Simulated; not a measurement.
**In2O3: computed property card**

In₂O₃:
```
In2O3
1.0
    2.75434     1.59022     4.85448
   -2.75434     1.59022     4.85448
    0.00000    -3.18044     4.85448
In O
4 6
Direct
  0.14293   0.14293   0.14293
  0.85707   0.85707   0.85707
  0.35707   0.35707   0.35707
  0.64293   0.64293   0.64293
  0.54659   0.25000   0.95341
  0.45341   0.75000   0.04659
  0.95341   0.54659   0.25000
  0.04659   0.45341   0.75000
  0.25000   0.95341   0.54659
  0.75000   0.04659   0.45341
```

Space group R-3c (No. 167), corundum; conventional cell a = 5.5087 Å, b = 5.5087 Å, c = 14.5634 Å, α = 90.00°, β = 90.00°, γ = 120.00°.

Method: r²SCAN (plane waves, PAW). Structure relaxed to zero pressure with the same functional. Other levels are named where they apply.

Cell and energy:

* **Volume per atom**: 12.76 Å³
* **Density**: 7.23 g/cm³
* **Formation energy from the elements (no fitted shifts)**: -1.80 eV/atom

Electronic structure:

- Band gap: 1.80 eV (indirect)
- Valence-band maximum: on the Γ–S0 line, 54 % of the way from Γ (k = 0.000, 0.198, -0.198 in fractions of the reciprocal vectors)
- Conduction-band minimum: at Γ
- Smallest direct gap on the standard path: 1.83 eV
- Electron effective mass: 0.19 mₑ (isotropic)
- Electron effective mass with spin–orbit coupling: 0.19 mₑ (isotropic)
- Hole effective mass: 0.70, 2.7, 16 mₑ (principal values)
- Hole effective mass with spin–orbit coupling: 0.70, 2.7, 15 mₑ (principal values)
- HSE06 gap on the r²SCAN cell: 2.73 eV
- Gap with spin–orbit coupling: 1.80 eV

Mechanics:

- Bulk modulus (Birch–Murnaghan fit): 1720 kbar
- Pressure derivative B′: 4.0
- Elastic constants (relaxed ions, GPa): C11 = 299, C12 = 157, C13 = 119, C14 = 8.2, C33 = 226, C44 = 66.3
- Mechanical stability: stable (all eigenvalues of C positive)
- Hill bulk and shear moduli: 176 and 68.5 GPa
- Young's modulus: 182 GPa
- Poisson's ratio: 0.33
- Debye temperature from the elastic constants: 440 K

Dielectric response:

- Electronic dielectric constant ε∞ (DFPT): 4.55 (xx = yy), 4.32 (zz)
- Static dielectric constant ε0 (ions relaxed, cell fixed): 11.2 (xx = yy), 14.1 (zz)
- Born charges (a third of the trace): In +3.35, O -2.24 e

Phonons:

* **Highest zone-centre frequency (without LO–TO term)**: 610 cm^-1
* **Zone-centre stability**: no imaginary mode at Γ

Charges:

- Bader charges: In +1.95, O -1.30 e

Measured values beside these (the calculation is for a static lattice, so differences also hold thermal and zero-point effects unless the basis says static lattice):

```tsv
quantity	measured	r²SCAN	basis and source
gap (eV)	3.02	1.80 (1.80 with spin–orbit coupling); HSE06 2.73	optical gap; temperature not stated; as given in Jiangang He, Cesare Franchini, Journal of Physics Condensed Matter (2017), arXiv:1706.08159
```

The first step of the workflow began from a Materials Project structure, measured or hypothetical; the Crystallography Open Database files this formula in space group No. 167, but the cells were not matched. It is not the phase usual at ambient conditions (space group No. 206). The r²SCAN relaxation kept the symmetry of its start. The references are the lowest solids computed at this level, not always the standard phases (solids in place of the gases). Spin–orbit coupling is left out wherever it is not named.

Potentials: the earlier of the program's two PAW sets. The files were generated under PBE; for other functionals the program regenerates the frozen cores, and for LDA and PBEsol the local potential too.
